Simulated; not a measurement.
**Ag2PdO2: competing structures**

All numbers below come from an electronic-structure code, DFT PBE, scalar-relativistic, plane waves, PAW.

These are static lattice energies at zero pressure. Only the structures computed here compete, so a lower one can exist. For metals, differences of a few meV/atom aren't resolved. 

| # | started from | space group | atoms | V (Å³/atom) | ΔE (meV/atom) | gap on mesh (eV) |
| --- | --- | --- | --- | --- | --- | --- |
| 1 | database cell | Immm (No. 71) | 5 | 14.3 | 0 | 0.00 |
| 2 | sites of a reported CaMg2As2 cell, changed | P-3m1 (No. 164) | 5 | 14.1 | 43 | 0.00 |
| 3 | sites of a reported AlCr2B2 cell, changed | Cmmm (No. 65) | 5 | 14.5 | 157 | 0.00 |
| 4 | a random cell | Cmm2 (No. 35) | 5 | 14.9 | 305 | 0.00 |
| 5 | ThCr2Si2 type, changed | I4/mmm (No. 139) | 5 | 14.3 | 622 | 0.00 |

The lowest structure: Space group Immm (No. 71), orthorhombic, a = 3.044 Å, b = 4.568 Å, c = 10.257 Å. Around Ag lie 2 O at 2.28 Å; around Pd lie 4 O at 2.06 Å; O is coordinated by 2 Pd at 2.06 Å and 2 Ag at 2.28 Å. Its energy against the elements is -0.19 eV/atom. The zero of energy is the lowest elemental structures computed at the same level (O₂ as a molecule); no fitted shifts are applied.

```xyz
5
Lattice="-1.5219 2.2838 5.1287 1.5219 -2.2838 5.1287 1.5219 2.2838 -5.1287" Properties=species:S:1:pos:R:3 pbc="T T T"
Ag    0.0000    0.0000    3.6932
Ag    0.0000    0.0000    6.5642
Pd    0.0000    0.0000    0.0000
O     0.0000    2.2838    3.7405
O     1.5219    0.0000    1.3882
```

The second: Space group P-3m1 (No. 164), trigonal, a = 3.089 Å, c = 8.506 Å. Ag has 3 O at 2.73 Å, 3 Ag at 2.84 Å and 6 Ag at 3.09 Å (next Pd at 3.62 Å); around Pd lie 6 O at 2.09 Å; O has 3 Pd at 2.09 Å.

Time and hardware: 12 of the runs behind this took 4.3 s to 20 min of wall time each (median 44 s), on 1 to 2 threads of various AMD EPYC, Arm Neoverse and Intel Xeon processors (where recorded). Among them: PBE cell relaxation (8 runs), 4.3 s to 20 min each on 1 to 2 threads; PBE relaxation (2 atoms), 87 s on one thread. The times give a sense of scale, and aren't a controlled comparison. Some hosts were shared, and the program was a development build.
